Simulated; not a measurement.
**The oxygen atom (triplet): density functionals in def2-SVP**

Aim: run the oxygen atom (triplet) with a set of functionals in one basis and compare levels, spin and time.

Computed with an electronic-structure code, Gaussian basis. Level: def2-SVP, all electrons in the functionals, frozen cores in the correlation of double hybrids and RPA.

Plan: SPW92, PBE, BLYP, revPBE, r2SCAN, B97M-V, PBE0, B3LYP, r2SCANh, r2SCAN0, BHLYP, CAM-B3LYP, wB97X-V, wB97M-V, HSE06, B2PLYP, PBE-QIDH, RPA-PBE.

### Step 1. The atom

A free atom, in its lowest state of this spin that the program finds.

1 atom, charge 0, spin multiplicity 3.

No dispersion term is added; B97M-V, wB97X-V, wB97M-V hold VV10 nonlocal correlation. B3LYP takes the VWN-RPA correlation. HSE06 is the plane-wave form.

### Step 2. SPW92 (unrestricted)

Input file in.yaml:

```yaml
crystal:
  periodic: [false, false, false]
  atoms:
    - {symbol: O, position_ang: [0.000000, 0.000000, 0.000000]}
basis:
  gaussian: {orbitals: def2-SVP}
magnetization: {spin_polarized: true, initial_magnetization: 2}
hamiltonian: {xc: {name: SPW92}}
```

The run is started by

```sh
$ dft run in.yaml --threads 1 --pin off --events-out ev --progress --plain --max-ram 2393MiB
```

What it wrote:

```text
Functional definition: SPW92
  name "SPW92"
  cite "Dirac, Proc. Camb. Phil. Soc. 26, 376 (1930) doi:10.1017/S0305004100016108"
  cite "Slater, Phys. Rev. 81, 385 (1951) doi:10.1103/PhysRev.81.385"
  cite "Perdew & Wang, Phys. Rev. B 45, 13244 (1992) doi:10.1103/PhysRevB.45.13244"
  exchange = slater_x
  correlation = pw_c
123 factors; their error is unknown
mean field evaluation 1: about -2025.0839 eV, gradient 6.8e0 eV
mean field evaluation 2: about -2025.1240 eV, gradient 5.9e0 eV
mean field evaluation 4: about -2025.2544 eV, gradient 3.8e-3 eV
mean field evaluation 8: about -2025.2499 eV, gradient 1.6e-5 eV
mean field evaluation 16: about -2025.0212 eV, gradient 8.2e0 eV
mean field -2025.24987454 eV, -74.4265601255 hartree, gradient 1.6e-5 eV, S^2 2.002008; 2 other end points of the search recorded, 0 dependent functions left out
reference -2025.24988109 eV, -74.4265603665 hartree; 5, 3 occupied and 9, 11 virtual orbitals, 123 factors
Total energy: -2025.24988109 eV, -74.4265603665 hartree
```

It took 0.15 s on 1 thread of Arm Neoverse V1, shared host.

From the report: ⟨S²⟩ of the determinant 2.002 (pure triplet: 2.00).

### Step 3. PBE (unrestricted)

Changes to in.yaml since step 2:

```diff
@@ -7,2 +7,3 @@
 magnetization: {spin_polarized: true, initial_magnetization: 2}
-hamiltonian: {xc: {name: SPW92}}
+hamiltonian: {xc: {name: PBE}}
+output: {orbitals: {seedname: orbitals}}
```

The command is unchanged.

What it wrote:

```text
Functional definition: PBE
  name "PBE"
  cite "Perdew, Burke & Ernzerhof, Phys. Rev. Lett. 77, 3865 (1996) doi:10.1103/PhysRevLett.77.3865"
  parent pbe
  parameter kappa = 0.804
  parameter beta = 0.06672455060314922
  exchange = pbe_x(kappa = kappa, mu = beta*pi^2/3)
  correlation = pbe_c(beta = beta)
123 factors; their error is unknown
mean field evaluation 1: about -2038.3377 eV, gradient 7.3e0 eV
mean field evaluation 2: about -2038.4008 eV, gradient 5.9e0 eV
mean field evaluation 4: about -2038.5363 eV, gradient 6.4e-3 eV
mean field evaluation 8: about -2038.5320 eV, gradient 6.6e-5 eV
mean field evaluation 16: about -2038.3646 eV, gradient 6.8e0 eV
mean field evaluation 32: about -2038.5320 eV, gradient 5.5e-2 eV
mean field -2038.53201332 eV, -74.9146697227 hartree, gradient 9.7e-6 eV, S^2 2.001839; 6 other end points of the search recorded, 0 dependent functions left out
reference -2038.53202090 eV, -74.9146700015 hartree; 5, 3 occupied and 9, 11 virtual orbitals, 123 factors
Total energy: -2038.53202090 eV, -74.9146700015 hartree
```

Wall time 0.33 s (1 thread of Arm Neoverse V1, shared host).

From the report: ⟨S²⟩ of the determinant 2.002 (pure triplet: 2.00).

### Step 4. BLYP (unrestricted)

Changes to in.yaml since step 3:

```diff
@@ -7,3 +7,2 @@
 magnetization: {spin_polarized: true, initial_magnetization: 2}
-hamiltonian: {xc: {name: PBE}}
-output: {orbitals: {seedname: orbitals}}
+hamiltonian: {xc: {name: BLYP}}
```

Same command.

What it wrote:

```text
Functional definition: BLYP
  name "BLYP"
  cite "Becke, Phys. Rev. A 38, 3098 (1988) doi:10.1103/PhysRevA.38.3098"
  cite "Lee, Yang & Parr, Phys. Rev. B 37, 785 (1988) doi:10.1103/PhysRevB.37.785"
  parameter beta = 0.0042
  parameter a = 0.04918
  parameter b = 0.132
  parameter c = 0.2533
  parameter d = 0.349
  exchange = b88_x(beta = beta)
  correlation = lyp_c(a = a, b = b, c = c, d = d)
123 factors; their error is unknown
mean field evaluation 1: about -2040.3045 eV, gradient 7.7e0 eV
mean field evaluation 2: about -2040.3508 eV, gradient 6.8e0 eV
mean field evaluation 4: about -2040.5269 eV, gradient 6.7e-3 eV
mean field evaluation 8: about -2040.5225 eV, gradient 6.2e-5 eV
mean field evaluation 16: about -2040.3918 eV, gradient 6.0e0 eV
mean field evaluation 32: about -2040.5228 eV, gradient 4.9e-2 eV
mean field -2040.52250402 eV, -74.9878189071 hartree, gradient 9.0e-6 eV, S^2 2.001887; 6 other end points of the search recorded, 0 dependent functions left out
reference -2040.52260255 eV, -74.9878225277 hartree; 5, 3 occupied and 9, 11 virtual orbitals, 123 factors
Total energy: -2040.52260255 eV, -74.9878225277 hartree
```

Wall time 0.42 s (1 thread of Arm Neoverse V1, shared host).

From the report: ⟨S²⟩ of the determinant 2.002 (pure triplet: 2.00).

### Step 5. revPBE (unrestricted)

Changes to in.yaml since step 4:

```diff
@@ -7,2 +7,2 @@
 magnetization: {spin_polarized: true, initial_magnetization: 2}
-hamiltonian: {xc: {name: BLYP}}
+hamiltonian: {xc: {name: revPBE}}
```

Same command.

What it wrote:

```text
Functional definition: revPBE
  name "revPBE"
  cite "Zhang & Yang, Phys. Rev. Lett. 80, 890 (1998) doi:10.1103/PhysRevLett.80.890"
  cite "Perdew, Burke & Ernzerhof, Phys. Rev. Lett. 77, 3865 (1996) doi:10.1103/PhysRevLett.77.3865"
  parameter kappa = 1.245
  parameter beta = 0.06672455060314922
  exchange = pbe_x(kappa = kappa, mu = beta*pi^2/3)
  correlation = pbe_c(beta = beta)
123 factors; their error is unknown
mean field evaluation 1: about -2040.0243 eV, gradient 7.2e0 eV
mean field evaluation 2: about -2040.0934 eV, gradient 5.7e0 eV
mean field evaluation 4: about -2040.2172 eV, gradient 6.7e-3 eV
mean field evaluation 8: about -2040.2128 eV, gradient 7.8e-5 eV
mean field evaluation 16: about -2040.2128 eV, gradient 1.1e-5 eV
mean field -2040.21283331 eV, -74.9764387181 hartree, gradient 1.1e-6 eV, S^2 2.001960; 1 other end points of the search recorded, 0 dependent functions left out
reference -2040.21284275 eV, -74.9764390650 hartree; 5, 3 occupied and 9, 11 virtual orbitals, 123 factors
Total energy: -2040.21284275 eV, -74.9764390650 hartree
```

Wall time 0.21 s (1 thread of Arm Neoverse V1, shared host).

From the report: ⟨S²⟩ of the determinant 2.002 (pure triplet: 2.00).

### Step 6. r2SCAN (unrestricted)

Changes to in.yaml since step 5:

```diff
@@ -7,2 +7,2 @@
 magnetization: {spin_polarized: true, initial_magnetization: 2}
-hamiltonian: {xc: {name: revPBE}}
+hamiltonian: {xc: {name: r2SCAN}}
```

Same command.

What it wrote:

```text
Functional definition: r2SCAN
  name "r2SCAN"
  cite "Furness, Kaplan, Ning, Perdew & Sun, J. Phys. Chem. Lett. 11, 8208 (2020) doi:10.1021/acs.jpclett.0c02405"
  cite "Furness, Kaplan, Ning, Perdew & Sun, J. Phys. Chem. Lett. 11, 9248 (2020) doi:10.1021/acs.jpclett.0c03077"
  parent r2scan
  parameter k0 = 0.174
  parameter k1 = 0.065
  parameter a1 = 4.9479
  exchange = r2scan_x(k0 = k0, k1 = k1, a1 = a1)
  correlation = r2scan_c
123 factors; their error is unknown
mean field evaluation 1: about -2039.7154 eV, gradient 6.6e0 eV
mean field evaluation 2: about -2039.8103 eV, gradient 3.8e0 eV
mean field evaluation 4: about -2039.8653 eV, gradient 1.4e-2 eV
mean field evaluation 8: about -2039.8632 eV, gradient 7.0e-4 eV
mean field -2039.86316285 eV, -74.9635885657 hartree, gradient 1.8e-5 eV, S^2 2.003328; 0 other end points of the search recorded, 0 dependent functions left out
reference -2039.86316444 eV, -74.9635886242 hartree; 5, 3 occupied and 9, 11 virtual orbitals, 123 factors
Total energy: -2039.86316444 eV, -74.9635886242 hartree
```

Wall time 0.48 s (1 thread of Arm Neoverse V1, shared host).

From the report: ⟨S²⟩ of the determinant 2.003 (pure triplet: 2.00).

### Step 7. B97M-V (unrestricted)

Changes to in.yaml since step 6:

```diff
@@ -7,2 +7,2 @@
 magnetization: {spin_polarized: true, initial_magnetization: 2}
-hamiltonian: {xc: {name: r2SCAN}}
+hamiltonian: {xc: {name: B97M-V}}
```

The command is unchanged.

What it wrote (excerpt; [...] marks lines left out):

```text
Functional definition: B97M-V
  name "B97M-V"
  cite "Mardirossian & Head-Gordon, J. Chem. Phys. 142, 074111 (2015) doi:10.1063/1.4907719"
  cite "Becke, J. Chem. Phys. 107, 8554 (1997) doi:10.1063/1.475007"
  cite "Vydrov & Van Voorhis, J. Chem. Phys. 133, 244103 (2010) doi:10.1063/1.3521275"
  # Of w^i u^j: cxij and so on, Table III.
[...]
  gx(w, u) = cx00 + cx01*u + cx02*u^2 + (cx10 + cx11*u)*w
  gss(w, u) = css00 + css02*u^2 + css10*w + (css32*w^3 + css42*w^4)*u^2
  gos(w, u) = cos00 + cos01*u + cos03*u^3 + cos10*w + cos32*w^3*u^2
[...]
      + integral(e_c_pw_mod_opposite_spin*gos(b97_w_opposite, b97_u_opposite)) + vv10(b, c)
123 factors; their error is unknown
[...]
mean field -2040.17638918 eV, -74.9750994213 hartree, gradient 1.0e-5 eV, S^2 2.004260; 0 other end points of the search recorded, 0 dependent functions left out
reference -2040.17639841 eV, -74.9750997604 hartree; 5, 3 occupied and 9, 11 virtual orbitals, 123 factors
Total energy: -2040.17639841 eV, -74.9750997604 hartree
```

Run time: 0.48 s. Hardware: 1 thread of Arm Neoverse V1, shared host.

From the report: ⟨S²⟩ of the determinant 2.004 (pure triplet: 2.00).

### Step 8. PBE0 (unrestricted)

Changes to in.yaml since step 7:

```diff
@@ -7,2 +7,3 @@
 magnetization: {spin_polarized: true, initial_magnetization: 2}
-hamiltonian: {xc: {name: B97M-V}}
+hamiltonian: {xc: {name: PBE0}}
+output: {orbitals: {seedname: orbitals}}
```

The command is unchanged.

What it wrote:

```text
Functional definition: PBE0
  name "PBE0"
  cite "Adamo & Barone, J. Chem. Phys. 110, 6158 (1999) doi:10.1063/1.478522"
  cite "Perdew, Burke & Ernzerhof, Phys. Rev. Lett. 77, 3865 (1996) doi:10.1103/PhysRevLett.77.3865"
  parent pbe
  parameter a = 0.25
  parameter kappa = 0.804
  parameter beta = 0.06672455060314922
  exchange = (1 - a)*pbe_x(kappa = kappa, mu = beta*pi^2/3) + a*exact_x
  correlation = pbe_c(beta = beta)
70 factors; integrals over basis functions are off by at most 2.0e-4 eV
mean field evaluation 1: about -2038.7119 eV, gradient 5.3e0 eV
mean field evaluation 2: about -2038.7897 eV, gradient 2.3e0 eV
mean field evaluation 4: about -2038.8102 eV, gradient 2.6e-2 eV
mean field evaluation 8: about -2038.8103 eV, gradient 1.8e-4 eV
mean field -2038.81031822 eV, -74.9248972393 hartree, gradient 1.4e-6 eV, S^2 2.002310; 0 other end points of the search recorded, 0 dependent functions left out
reference -2038.81032391 eV, -74.9248974485 hartree; 5, 3 occupied and 9, 11 virtual orbitals, 70 factors
Total energy: -2038.81032391 eV, -74.9248974485 hartree
```

Run time: 0.21 s. Hardware: 1 thread of Arm Neoverse V1, shared host.

From the report: ⟨S²⟩ of the determinant 2.002 (pure triplet: 2.00).

### Step 9. B3LYP (unrestricted)

Changes to in.yaml since step 8:

```diff
@@ -7,3 +7,2 @@
 magnetization: {spin_polarized: true, initial_magnetization: 2}
-hamiltonian: {xc: {name: PBE0}}
-output: {orbitals: {seedname: orbitals}}
+hamiltonian: {xc: {name: B3LYP}}
```

The command is unchanged.

What it wrote (excerpt; [...] marks lines left out):

```text
Functional definition: B3LYP
  name "B3LYP"
  cite "Stephens, Devlin, Chabalowski & Frisch, J. Phys. Chem. 98, 11623 (1994) doi:10.1021/j100096a001"
  cite "Becke, Phys. Rev. A 38, 3098 (1988) doi:10.1103/PhysRevA.38.3098"
  cite "Lee, Yang & Parr, Phys. Rev. B 37, 785 (1988) doi:10.1103/PhysRevB.37.785"
  cite "Vosko, Wilk & Nusair, Can. J. Phys. 58, 1200 (1980) doi:10.1139/p80-159"
[...]
70 factors; integrals over basis functions are off by at most 2.0e-4 eV
[...]
mean field -2040.87453995 eV, -75.0007559887 hartree, gradient 1.5e-6 eV, S^2 2.002256; 0 other end points of the search recorded, 0 dependent functions left out
reference -2040.87461248 eV, -75.0007586542 hartree; 5, 3 occupied and 9, 11 virtual orbitals, 70 factors
Total energy: -2040.87461248 eV, -75.0007586542 hartree
```

Wall time 0.18 s (1 thread of Arm Neoverse V1, shared host).

From the report: ⟨S²⟩ of the determinant 2.002 (pure triplet: 2.00).

### Step 10. r2SCANh (unrestricted)

Changes to in.yaml since step 9:

```diff
@@ -7,2 +7,2 @@
 magnetization: {spin_polarized: true, initial_magnetization: 2}
-hamiltonian: {xc: {name: B3LYP}}
+hamiltonian: {xc: {name: r2SCANh}}
```

Launched as before.

What it wrote (excerpt; [...] marks lines left out):

```text
Functional definition: r2SCANh
  name "r2SCANh"
  cite "Bursch, Neugebauer, Ehlert & Grimme, J. Chem. Phys. 156, 134105 (2022) doi:10.1063/5.0086040"
  cite "Furness, Kaplan, Ning, Perdew & Sun, J. Phys. Chem. Lett. 11, 8208 (2020) doi:10.1021/acs.jpclett.0c02405"
  cite "Furness, Kaplan, Ning, Perdew & Sun, J. Phys. Chem. Lett. 11, 9248 (2020) doi:10.1021/acs.jpclett.0c03077"
  parent r2scan
[...]
70 factors; integrals over basis functions are off by at most 2.0e-4 eV
[...]
mean field -2039.84382229 eV, -74.9628778135 hartree, gradient 2.9e-5 eV, S^2 2.003406; 0 other end points of the search recorded, 0 dependent functions left out
reference -2039.84382375 eV, -74.9628778670 hartree; 5, 3 occupied and 9, 11 virtual orbitals, 70 factors
Total energy: -2039.84382375 eV, -74.9628778670 hartree
```

Run time: 0.51 s. Hardware: 1 thread of Arm Neoverse V1, shared host.

From the report: ⟨S²⟩ of the determinant 2.003 (pure triplet: 2.00).

(Continued in part 2 of 2.)
